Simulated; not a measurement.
According to plane-wave PAW LDA, Cu in the fcc (Cu type) structure (Fm-3m) relaxes to a = 3.518 Å. Cu has 12 nearest neighbours from 2.49 Å (cuboctahedral).

Electronic character: metallic (no gap).

The bulk modulus is 189 GPa. The relaxed-ion elastic constants in GPa are C11 = 233, C12 = 167, C44 = 99.3. The elastic constants imply a Debye temperature near 388 K.

Measured, for comparison: a (Å) 3.595 [static lattice; 0 K; as given in Gábor I. Csonka, John P. Perdew, Adrienn Ruzsinszky et al., Physical Review B (2009), arXiv:0903.4037] against 3.518; B₀ (GPa) 144 [static lattice; 0 K; as given in Daniel Mejia-Rodriguez, S. B. Trickey, Physical review. B. (2018), arXiv:1807.09216] against 189; C11 (GPa) 176 [0 K or low temperature; 0 K; as given in Cristiano Malica, Andrea Dal Corso, Journal of Physics Condensed Matter (2021), arXiv:2109.00459] against 233. The calculation is for a static lattice.

The cell was relaxed with LDA under the symmetry of its start. The run is not spin-polarised. As this level gives no gap, shear constants depend on the k-mesh and smearing (Fermi–Dirac, 0.1 eV here).

Potentials: the later of the program's two PAW sets.
